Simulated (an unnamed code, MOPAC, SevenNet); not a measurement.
Ladder of methods for the equilibrium volume per atom of black phosphorus

Reference value: 18.97 Å³/atom (measured, temperature not stated, no zero-point or thermal correction; as tabulated in Appalakondaiah et al. (2012), arXiv:1211.3512).

What do AM1 semi-empirical Hartree-Fock (MOPAC), SevenNet-0, LDA, PBE, HSE06-D3(BJ) give, and how far is each from the reference?


```csv
level (code),value (Å³/atom),difference (%)
AM1 semi-empirical Hartree-Fock (MOPAC),21.59,+13.8
SevenNet-0,20.99,+10.6
LDA (unnamed code),17.25,-9.1
PBE (unnamed code),21.34,+12.5
HSE06-D3(BJ) (unnamed code),17.51,-7.7
```

Leaving aside AM1 semi-empirical Hartree-Fock (MOPAC) (doubt noted below): The reference's temperature isn't stated, so close values are not ranked against it. Off by more than 3.8 %, or 5.2 % on the side where a correction would as a rule narrow the miss (bounds picked here): PBE (+12.5 %), SevenNet-0 (+10.6 %), LDA (-9.1 %), HSE06-D3(BJ) (-7.7 %).

The measured value isn't corrected to a static lattice, so vibrations enter the comparison. A static lattice is as a rule a little smaller than the measured one.  AM1 semi-empirical Hartree-Fock (MOPAC): the cell has another shape than the first-principles one, perhaps another minimum in the same group. AM1 semi-empirical Hartree-Fock (MOPAC): the method was fitted mainly to molecules. AM1 semi-empirical Hartree-Fock (MOPAC): the run uses a supercell at the zone centre in place of a k mesh. LDA: LDA has no dispersion term either, though it tends to give short spacings of layers, chains or molecules. PBE: for a layered or molecular solid the relaxed cell lies over 5 % above the published volume, where the minimum can be shallow. PBE: the cell comes from a level without a dispersion term, which matters for the spacing of layers, chains or molecules. Cutoffs and k meshes differ between the levels. The unnamed code's density-functional and Hartree–Fock values are scalar-relativistic unless marked +SOC, with PAW data made under PBE.

Machine-learned potentials (SevenNet-0) are trained on DFT data: a solid inside that data is no test of them.

Differences are worked out from the printed values.

The unnamed code is a first-principles code.
